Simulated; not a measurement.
# SiH₅ (doublet): one geometry, many settings at distance H1–H2 along a hydrogen transfer = 1.086 Å

Aim: run SiH₅ (doublet) at one geometry under a spread of methods and options, and see what each costs and gives.

Computed with an electronic-structure code, Gaussian basis. Level: the settings change from run to run.

5 further runs of the same task are left out: 5 that didn't finish.

## Step 1: The system

The geometry derives from fragments relaxed apart (PBE0/def2-TZVP) and kept rigid, so it is no stationary point. A hydrogen atom is moved between rigid fragments.

6 atoms, charge 0, spin multiplicity 2.

Atoms are counted from 1 here; the program's logs count them from 0.

Bond lengths: H2–Si3 1.695 Å, Si3–H4 1.486 Å, Si3–H5 1.486 Å, Si3–H6 1.486 Å. Angles: H2–Si3–H4 107.6°, H2–Si3–H5 107.6°, H2–Si3–H6 107.6°, H4–Si3–H5 111.3°, H4–Si3–H6 111.3°, H5–Si3–H6 111.3°.

## Step 2: BCCD on ROHF/def2-SVP

Contents of in.yaml:

```yaml
crystal:
  periodic: [false, false, false]
  atoms:
    - {symbol: H, position_ang: [-2.685879, 0.000000, -0.000002]}
    - {symbol: H, position_ang: [-1.599879, 0.000000, -0.000001]}
    - {symbol: Si, position_ang: [0.095121, 0.000000, 0.000000]}
    - {symbol: H, position_ang: [0.545095, -1.416253, 0.000000]}
    - {symbol: H, position_ang: [0.545095, 0.708126, -1.226511]}
    - {symbol: H, position_ang: [0.545094, 0.708127, 1.226511]}
basis:
  gaussian: {orbitals: def2-SVP}
magnetization: {spin_polarized: false, initial_magnetization: 1}
correlation: {method: bccd, electrons: all}
```

Launch:

```console
> dft run in.yaml --threads 1 --pin off --events-out ev --progress --plain --max-ram 2393MiB
```

Log:

```text
Functional definition: HF
  name "HF"
  cite "Fock, Z. Phys. 61, 126 (1930) doi:10.1007/BF01340294"
  parent pbe
  exchange = exact_x
  correlation = 0
429 factors; integrals over basis functions are off by at most 1.4e-3 eV
mean field evaluation 1: about -7934.6402 eV, gradient 9.6e0 eV
mean field evaluation 2: about -7934.6447 eV, gradient 9.6e0 eV
mean field evaluation 4: about -7935.3732 eV, gradient 9.7e-1 eV
mean field evaluation 8: about -7935.4073 eV, gradient 2.9e-1 eV
mean field evaluation 16: about -7935.2719 eV, gradient 2.8e0 eV
mean field -7935.41137956 eV, -291.6209893838 hartree, gradient 9.7e-7 eV, S^2 0.750000; 0 other end points of the search recorded, 0 dependent functions left out
mean field evaluation 32: about -7935.6152 eV, gradient 1.3e-4 eV
reference -7935.41137956 eV, -291.6209893838 hartree; 10, 9 occupied and 33, 34 virtual orbitals, 429 factors
second order -3.70933588 eV of doubles, -0.09739154 eV of singles
cycle   1  -4.47915044 eV  change   -6.7e-1 eV  update   6.2e-2
cycle   2  -4.72207134 eV  change   -2.4e-1 eV  update   2.7e-2
cycle   3  -4.73203851 eV  change   -1.0e-2 eV  update   1.2e-2
cycle   4  -4.72993268 eV  change    2.1e-3 eV  update   5.2e-3
cycle   5  -4.72918172 eV  change    7.5e-4 eV  update   1.9e-3
cycle   6  -4.72953806 eV  change   -3.6e-4 eV  update   4.7e-4
cycle   7  -4.72983243 eV  change   -2.9e-4 eV  update   1.2e-4
cycle   8  -4.72983072 eV  change    1.7e-6 eV  update   3.7e-5
cycle   9  -4.72982378 eV  change    6.9e-6 eV  update   1.0e-5
Total energy: -7940.14120334 eV, -291.7948072018 hartree
```

Wall time 1.7 s (1 thread of Intel Xeon Platinum 8259CL at 2.50GHz, shared host).

From the report: correlation -4.7298 eV; largest double amplitude 0.05.

## Step 3: CASCI(9,6)/6-31G

Changes to in.yaml since step 2:

```diff
@@ -10,4 +10,4 @@
 basis:
-  gaussian: {orbitals: def2-SVP}
+  gaussian: {orbitals: 6-31G}
 magnetization: {spin_polarized: false, initial_magnetization: 1}
-correlation: {method: bccd, electrons: all}
+correlation: {active_space: {window: {electrons: 9, orbitals: 6}, fixed_orbitals: true, states: [{multiplicity: 2, weights: [1, 0.5, 0.5, 1]}, {multiplicity: 4, weights: [1]}], root: 3}}
```

Launched as before.

Log:

```text
Functional definition: HF
  name "HF"
  cite "Fock, Z. Phys. 61, 126 (1930) doi:10.1007/BF01340294"
  parent pbe
  exchange = exact_x
  correlation = 0
507 factors; integrals over basis functions are off by at most 1.4e-7 eV
mean field evaluation 1: about -7935.5358 eV, gradient 7.5e0 eV
mean field evaluation 2: about -7935.5392 eV, gradient 7.6e0 eV
mean field evaluation 4: about -7936.0248 eV, gradient 8.2e-1 eV
mean field evaluation 8: about -7936.0616 eV, gradient 3.5e-2 eV
mean field -7936.06163937 eV, -291.6448859910 hartree, gradient 1.8e-6 eV, S^2 0.750000; 0 other end points of the search recorded, 0 dependent functions left out
reference -7936.06163937 eV, -291.6448859910 hartree; 10, 9 occupied and 13, 14 virtual orbitals, 507 factors
state -7936.16424961 eV, -291.6486568478 hartree
state -7929.96879563 eV, -291.4209781135 hartree
state -7927.74452008 eV, -291.3392374948 hartree
state -7927.71351086 eV, -291.3380979267 hartree
state -7925.37776478 eV, -291.2522608417 hartree
Total energy: -7927.71351086 eV, -291.3380979267 hartree
```

It took 0.27 s on 1 thread of Intel Xeon Platinum 8259CL at 2.50GHz, shared host.

From the report: 55 determinants; active occupations (of the averaged states) 2.00, 1.85, 1.75, 1.75, 1.23, 0.41.

## Step 4: MRCISD+Q(relaxed)(3,2)/6-31G*

Changes to in.yaml since step 3:

```diff
@@ -10,4 +10,4 @@
 basis:
-  gaussian: {orbitals: 6-31G}
+  gaussian: {orbitals: "6-31G*", point_charges: [{charge: 1.00, position_ang: [4.108, -0.353, 0.234]}]}
 magnetization: {spin_polarized: false, initial_magnetization: 1}
-correlation: {active_space: {window: {electrons: 9, orbitals: 6}, fixed_orbitals: true, states: [{multiplicity: 2, weights: [1, 0.5, 0.5, 1]}, {multiplicity: 4, weights: [1]}], root: 3}}
+correlation: {method: fic_mrcisd_q_relaxed, electrons: all, active_space: {window: {electrons: 3, orbitals: 2}, states: [{multiplicity: 2, weights: [1, 1]}], root: 1}}
```

Same command.

Log:

```text
Functional definition: HF
  name "HF"
  cite "Fock, Z. Phys. 61, 126 (1930) doi:10.1007/BF01340294"
  parent pbe
  exchange = exact_x
  correlation = 0
565 factors; integrals over basis functions are off by at most 1.4e-7 eV
mean field evaluation 1: about -7936.4631 eV, gradient 9.0e0 eV
mean field evaluation 2: about -7936.4924 eV, gradient 9.1e0 eV
mean field evaluation 4: about -7937.1953 eV, gradient 1.0e0 eV
mean field evaluation 8: about -7937.2482 eV, gradient 2.4e-1 eV
mean field -7937.25033297 eV, -291.6885696752 hartree, gradient 1.5e-6 eV, S^2 0.750000; 0 other end points of the search recorded, 0 dependent functions left out
reference -7937.25033297 eV, -291.6885696752 hartree; 10, 9 occupied and 19, 20 virtual orbitals, 565 factors
state -7937.11112414 eV, -291.6834538449 hartree
state -7929.56584455 eV, -291.4061699344 hartree
contracted CI cycle   1: correlation 0.00000000 eV, 0.0000000000 hartree, residual 1.57e1 eV
contracted CI cycle   2: correlation -3.44101082 eV, -0.1264548154 hartree, residual 2.88e0 eV
contracted CI cycle   3: correlation -3.57936860 eV, -0.1315393699 hartree, residual 7.36e-1 eV
contracted CI cycle   4: correlation -3.58851437 eV, -0.1318754707 hartree, residual 1.75e-1 eV
contracted CI cycle   5: correlation -3.58911637 eV, -0.1318975937 hartree, residual 5.23e-2 eV
contracted CI cycle   6: correlation -3.58918949 eV, -0.1319002810 hartree, residual 2.09e-2 eV
contracted CI cycle   7: correlation -3.58919651 eV, -0.1319005390 hartree, residual 6.20e-3 eV
contracted CI cycle   8: correlation -3.58919721 eV, -0.1319005648 hartree, residual 1.73e-3 eV
state -7937.11112414 eV, -291.6834538449 hartree; corrected -7940.99899792 eV, -291.8263305711 hartree
contracted CI cycle   1: correlation 0.00000000 eV, 0.0000000000 hartree, residual 1.58e1 eV
contracted CI cycle   2: correlation -4.33748203 eV, -0.1593995245 hartree, residual 3.34e0 eV
contracted CI cycle   3: correlation -4.63690540 eV, -0.1704031305 hartree, residual 1.46e0 eV
contracted CI cycle   4: correlation -4.68894307 eV, -0.1723154795 hartree, residual 6.20e-1 eV
contracted CI cycle   5: correlation -4.68039597 eV, -0.1720013793 hartree, residual 1.49e0 eV
contracted CI cycle   6: correlation -4.70189365 eV, -0.1727914046 hartree, residual 5.75e-1 eV
contracted CI cycle   7: correlation -4.70576994 eV, -0.1729338558 hartree, residual 1.64e-1 eV
contracted CI cycle   8: correlation -4.70649684 eV, -0.1729605689 hartree, residual 6.20e-2 eV
contracted CI cycle   9: correlation -4.70658044 eV, -0.1729636411 hartree, residual 2.30e-2 eV
contracted CI cycle  10: correlation -4.70658961 eV, -0.1729639778 hartree, residual 7.38e-3 eV
contracted CI cycle  11: correlation -4.70659087 eV, -0.1729640241 hartree, residual 2.70e-3 eV
contracted CI cycle  12: correlation -4.70659086 eV, -0.1729640239 hartree, residual 3.76e-3 eV
contracted CI cycle  13: correlation -4.70659091 eV, -0.1729640258 hartree, residual 3.95e-3 eV
contracted CI cycle  14: correlation -4.70659097 eV, -0.1729640279 hartree, residual 3.27e-4 eV
contracted CI cycle  15: correlation -4.70659097 eV, -0.1729640280 hartree, residual 1.49e-4 eV
contracted CI cycle  16: correlation -4.70659097 eV, -0.1729640280 hartree, residual 8.01e-5 eV
contracted CI cycle  17: correlation -4.70659097 eV, -0.1729640280 hartree, residual 3.09e-5 eV
state -7929.56584455 eV, -291.4061699344 hartree; corrected -7936.63671536 eV, -291.6660196439 hartree
state -7936.61634989 eV, -291.6652712265 hartree
state -7929.45355372 eV, -291.4020433225 hartree
contracted CI cycle   1: correlation 0.00000000 eV, 0.0000000000 hartree, residual 1.59e1 eV
contracted CI cycle   2: correlation -3.78418211 eV, -0.1390661274 hartree, residual 2.98e0 eV
contracted CI cycle   3: correlation -3.95239830 eV, -0.1452479587 hartree, residual 7.72e-1 eV
contracted CI cycle   4: correlation -3.96581159 eV, -0.1457408879 hartree, residual 2.11e-1 eV
contracted CI cycle   5: correlation -3.96715274 eV, -0.1457901740 hartree, residual 8.93e-2 eV
contracted CI cycle   6: correlation -3.96735940 eV, -0.1457977690 hartree, residual 3.01e-2 eV
contracted CI cycle   7: correlation -3.96737931 eV, -0.1457985003 hartree, residual 9.25e-3 eV
contracted CI cycle   8: correlation -3.96738130 eV, -0.1457985736 hartree, residual 2.79e-3 eV
contracted CI cycle   9: correlation -3.96738147 eV, -0.1457985798 hartree, residual 7.72e-4 eV
contracted CI cycle  10: correlation -3.96738148 eV, -0.1457985802 hartree, residual 1.94e-4 eV
state -7936.61634989 eV, -291.6652712265 hartree; corrected -7941.03760448 eV, -291.8277493358 hartree
contracted CI cycle   1: correlation 0.00000000 eV, 0.0000000000 hartree, residual 1.59e1 eV
contracted CI cycle   2: correlation -4.01284415 eV, -0.1474693026 hartree, residual 3.10e0 eV
contracted CI cycle   3: correlation -4.22903459 eV, -0.1554141545 hartree, residual 1.14e0 eV
contracted CI cycle   4: correlation -4.25758020 eV, -0.1564631865 hartree, residual 4.56e-1 eV
contracted CI cycle   5: correlation -4.25568360 eV, -0.1563934876 hartree, residual 8.19e-1 eV
contracted CI cycle   6: correlation -4.26040352 eV, -0.1565669414 hartree, residual 9.18e-1 eV
contracted CI cycle   7: correlation -4.27016971 eV, -0.1569258424 hartree, residual 2.62e-1 eV
contracted CI cycle   8: correlation -4.27375740 eV, -0.1570576874 hartree, residual 2.23e-1 eV
contracted CI cycle   9: correlation -4.27581301 eV, -0.1571332297 hartree, residual 1.45e-1 eV
contracted CI cycle  10: correlation -4.27656162 eV, -0.1571607408 hartree, residual 7.88e-2 eV
contracted CI cycle  11: correlation -4.27681206 eV, -0.1571699442 hartree, residual 5.20e-2 eV
contracted CI cycle  12: correlation -4.27681681 eV, -0.1571701187 hartree, residual 2.83e-2 eV
contracted CI cycle  13: correlation -4.27681160 eV, -0.1571699273 hartree, residual 5.79e-2 eV
contracted CI cycle  14: correlation -4.27685218 eV, -0.1571714188 hartree, residual 1.14e-2 eV
contracted CI cycle  15: correlation -4.27685570 eV, -0.1571715482 hartree, residual 5.15e-3 eV
contracted CI cycle  16: correlation -4.27685642 eV, -0.1571715746 hartree, residual 2.35e-3 eV
contracted CI cycle  17: correlation -4.27685657 eV, -0.1571715798 hartree, residual 9.33e-4 eV
state -7929.45355372 eV, -291.4020433225 hartree; corrected -7934.52574941 eV, -291.5884430761 hartree
state -7937.11112414 eV, -291.6834538449 hartree; corrected -7940.99899792 eV, -291.8263305711 hartree
state -7929.56584455 eV, -291.4061699344 hartree; corrected -7936.63671536 eV, -291.6660196439 hartree
state -7936.61796188 eV, -291.6653304662 hartree
state -7929.37283078 eV, -291.3990768094 hartree
contracted CI cycle   1: correlation 0.00000000 eV, 0.0000000000 hartree, residual 1.59e1 eV
contracted CI cycle   2: correlation -3.78241774 eV, -0.1390012880 hartree, residual 2.97e0 eV
contracted CI cycle   3: correlation -3.95012415 eV, -0.1451643849 hartree, residual 7.69e-1 eV
contracted CI cycle   4: correlation -3.96346504 eV, -0.1456546538 hartree, residual 2.09e-1 eV
contracted CI cycle   5: correlation -3.96480110 eV, -0.1457037529 hartree, residual 8.92e-2 eV
contracted CI cycle   6: correlation -3.96500366 eV, -0.1457111968 hartree, residual 2.91e-2 eV
contracted CI cycle   7: correlation -3.96502193 eV, -0.1457118682 hartree, residual 8.79e-3 eV
contracted CI cycle   8: correlation -3.96502370 eV, -0.1457119333 hartree, residual 2.65e-3 eV
contracted CI cycle   9: correlation -3.96502385 eV, -0.1457119390 hartree, residual 7.42e-4 eV
contracted CI cycle  10: correlation -3.96502386 eV, -0.1457119393 hartree, residual 1.91e-4 eV
state -7936.61796188 eV, -291.6653304662 hartree; corrected -7941.03752621 eV, -291.8277464598 hartree
contracted CI cycle   1: correlation 0.00000000 eV, 0.0000000000 hartree, residual 1.59e1 eV
contracted CI cycle   2: correlation -4.02512917 eV, -0.1479207687 hartree, residual 3.08e0 eV
contracted CI cycle   3: correlation -4.23630385 eV, -0.1556812951 hartree, residual 1.04e0 eV
contracted CI cycle   4: correlation -4.26108424 eV, -0.1565919577 hartree, residual 3.95e-1 eV
contracted CI cycle   5: correlation -4.20512994 eV, -0.1545356751 hartree, residual 7.03e0 eV
contracted CI cycle   6: correlation -4.22651839 eV, -0.1553216861 hartree, residual 6.09e0 eV
contracted CI cycle   7: correlation -4.27263844 eV, -0.1570165666 hartree, residual 1.23e0 eV
contracted CI cycle   8: correlation -4.27369064 eV, -0.1570552341 hartree, residual 1.50e0 eV
contracted CI cycle   9: correlation -4.30226693 eV, -0.1581053933 hartree, residual 1.61e0 eV
contracted CI cycle  10: correlation -4.30564750 eV, -0.1582296270 hartree, residual 1.19e0 eV
contracted CI cycle  11: correlation -4.33420785 eV, -0.1592792007 hartree, residual 2.99e0 eV
contracted CI cycle  12: correlation -3.95886561 eV, -0.1454856278 hartree, residual 6.80e0 eV
contracted CI cycle  13: correlation -4.00889689 eV, -0.1473242433 hartree, residual 5.01e0 eV
contracted CI cycle  14: correlation -3.53530976 eV, -0.1299202373 hartree, residual 4.05e0 eV
contracted CI cycle  15: correlation -3.80594515 eV, -0.1398659047 hartree, residual 3.12e0 eV
contracted CI cycle  16: correlation -4.36405358 eV, -0.1603760109 hartree, residual 3.96e0 eV
contracted CI cycle  17: correlation -4.42451729 eV, -0.1625980115 hartree, residual 2.44e0 eV
contracted CI cycle  18: correlation -4.23495795 eV, -0.1556318339 hartree, residual 6.87e-1 eV
contracted CI cycle  19: correlation -4.24407858 eV, -0.1559670111 hartree, residual 2.72e-1 eV
contracted CI cycle  20: correlation -4.23288952 eV, -0.1555558207 hartree, residual 1.04e0 eV
contracted CI cycle  21: correlation -4.24938767 eV, -0.1561621167 hartree, residual 1.13e0 eV
contracted CI cycle  22: correlation -4.26538797 eV, -0.1567501167 hartree, residual 2.75e-1 eV
contracted CI cycle  23: correlation -4.26896607 eV, -0.1568816095 hartree, residual 3.04e-1 eV
contracted CI cycle  24: correlation -4.27593455 eV, -0.1571376963 hartree, residual 4.58e-1 eV
contracted CI cycle  25: correlation -4.27222747 eV, -0.1570014636 hartree, residual 3.26e-1 eV
contracted CI cycle  26: correlation -4.27316293 eV, -0.1570358414 hartree, residual 6.41e-2 eV
contracted CI cycle  27: correlation -4.27347634 eV, -0.1570473590 hartree, residual 8.32e-2 eV
contracted CI cycle  28: correlation -4.27370552 eV, -0.1570557809 hartree, residual 5.05e-2 eV
contracted CI cycle  29: correlation -4.27360417 eV, -0.1570520565 hartree, residual 4.53e-2 eV
contracted CI cycle  30: correlation -4.27362448 eV, -0.1570528029 hartree, residual 7.97e-3 eV
contracted CI cycle  31: correlation -4.27363153 eV, -0.1570530619 hartree, residual 2.32e-2 eV
contracted CI cycle  32: correlation -4.27364163 eV, -0.1570534332 hartree, residual 2.71e-2 eV
contracted CI cycle  33: correlation -4.27363282 eV, -0.1570531095 hartree, residual 5.50e-3 eV
contracted CI cycle  34: correlation -4.27363362 eV, -0.1570531386 hartree, residual 2.90e-3 eV
contracted CI cycle  35: correlation -4.27363701 eV, -0.1570532632 hartree, residual 1.71e-2 eV
contracted CI cycle  36: correlation -4.27363701 eV, -0.1570532632 hartree, residual 1.71e-2 eV
contracted CI cycle  37: correlation -4.27363542 eV, -0.1570532048 hartree, residual 2.02e-3 eV
contracted CI cycle  38: correlation -4.27363553 eV, -0.1570532089 hartree, residual 9.96e-4 eV
contracted CI cycle  39: correlation -4.27363558 eV, -0.1570532107 hartree, residual 6.30e-4 eV
contracted CI cycle  40: correlation -4.27363559 eV, -0.1570532111 hartree, residual 2.56e-4 eV
contracted CI cycle  41: correlation -4.27363559 eV, -0.1570532111 hartree, residual 4.10e-4 eV
contracted CI cycle  42: correlation -4.27363559 eV, -0.1570532111 hartree, residual 3.63e-4 eV
contracted CI cycle  43: correlation -4.27363559 eV, -0.1570532112 hartree, residual 1.03e-4 eV
state -7929.37283078 eV, -291.3990768094 hartree; corrected -7934.35293036 eV, -291.5820920932 hartree
state -7937.11112414 eV, -291.6834538449 hartree; corrected -7940.99899792 eV, -291.8263305711 hartree
state -7929.56584455 eV, -291.4061699344 hartree; corrected -7936.63671536 eV, -291.6660196439 hartree
1 active orbitals were swapped for others, from the solution at -7933.03491358 eV, -291.5336558699 hartree to that at -7933.33847459 eV, -291.5448115314 hartree; typed "places" are swapped only where nearly empty or full, and so, without "given_window_search", are "orbital_numbers", "shells" and a window whose orbitals a file names under [Active]
Total energy: -7936.63671536 eV, -291.6660196439 hartree
```

Run time: 3.8 s. Hardware: 1 thread of Intel Xeon Platinum 8259CL at 2.50GHz, shared host.

From the report: 2 determinants; active occupations (of the averaged states) 1.50, 1.50.

## Step 5: BCCD on UHF/6-31G

Contents of in.yaml:

```yaml
crystal:
  periodic: [false, false, false]
  atoms:
    - {symbol: H, position_ang: [-2.685879, 0.000000, -0.000002]}
    - {symbol: H, position_ang: [-1.599879, 0.000000, -0.000001]}
    - {symbol: Si, position_ang: [0.095121, 0.000000, 0.000000]}
    - {symbol: H, position_ang: [0.545095, -1.416253, 0.000000]}
    - {symbol: H, position_ang: [0.545095, 0.708126, -1.226511]}
    - {symbol: H, position_ang: [0.545094, 0.708127, 1.226511]}
basis:
  gaussian: {orbitals: 6-31G}
magnetization: {spin_polarized: true, initial_magnetization: 1}
correlation: {method: bccd, electrons: outside_noble_gas}
```

Launched as before.

Log (excerpt; [...] marks lines left out):

```text
Functional definition: HF
  name "HF"
  cite "Fock, Z. Phys. 61, 126 (1930) doi:10.1007/BF01340294"
  parent pbe
[...]
300 factors; integrals over basis functions are off by at most 6.3e-4 eV
[...]
mean field -7936.27362679 eV, -291.6526763850 hartree, gradient 6.9e-6 eV, S^2 0.786812; 0 other end points of the search recorded, 0 dependent functions left out
5 core orbitals not correlated: weight in the atoms' cores, before any rotation towards them, 1.000 or more for the frozen orbitals, at most 0.000 for the correlated occupied ones
reference -7936.27362679 eV, -291.6526763850 hartree; 5, 4 occupied and 13, 14 virtual orbitals, 300 factors
second order -1.76596031 eV of doubles, -0.00000000 eV of singles
cycle   1  -2.24181500 eV  change   -4.8e-1 eV  update   5.9e-2
[...]
cycle  10  -2.52117726 eV  change   -7.0e-6 eV  update   5.4e-6
Total energy: -7938.79480405 eV, -291.7453279405 hartree
```

Run time: 0.6 s. Hardware: 1 thread of Intel Xeon Platinum 8259CL at 2.50GHz, shared host.

From the report: ⟨S²⟩ of the determinant 0.787 (pure doublet: 0.75); correlation -2.5212 eV; largest double amplitude 0.06.

## Step 6: CISD/def2-SVPD

Changes to in.yaml since step 5:

```diff
@@ -10,4 +10,4 @@
 basis:
-  gaussian: {orbitals: 6-31G}
-magnetization: {spin_polarized: true, initial_magnetization: 1}
-correlation: {method: bccd, electrons: outside_noble_gas}
+  gaussian: {orbitals: def2-SVPD}
+magnetization: {spin_polarized: false, initial_magnetization: 1}
+correlation: {active_space: {ras: {orbitals: [4, 1, 54], electrons: 9, max_holes: 2, max_particles: 2}, fixed_orbitals: true}}
```

Launched as before.

Log:

```text
Functional definition: HF
  name "HF"
  cite "Fock, Z. Phys. 61, 126 (1930) doi:10.1007/BF01340294"
  parent pbe
  exchange = exact_x
  correlation = 0
627 factors; integrals over basis functions are off by at most 1.2e-3 eV
mean field evaluation 1: about -7934.6821 eV, gradient 9.6e0 eV
mean field evaluation 2: about -7934.6821 eV, gradient 9.6e0 eV
mean field evaluation 4: about -7935.4433 eV, gradient 9.8e-1 eV
mean field evaluation 8: about -7935.4811 eV, gradient 7.0e-2 eV
mean field -7935.48117017 eV, -291.6235541413 hartree, gradient 1.9e-6 eV, S^2 0.750000; 0 other end points of the search recorded, 0 dependent functions left out
reference -7935.48117017 eV, -291.6235541413 hartree; 10, 9 occupied and 54, 55 virtual orbitals, 627 factors
state -7939.92548349 eV, -291.7868796435 hartree
Total energy: -7939.92548349 eV, -291.7868796435 hartree
```

Run time: 4.3 s. Hardware: 1 thread of Intel Xeon Platinum 8259CL at 2.50GHz, shared host.

From the report: 62,912 determinants.

[end of part 1 of 2]
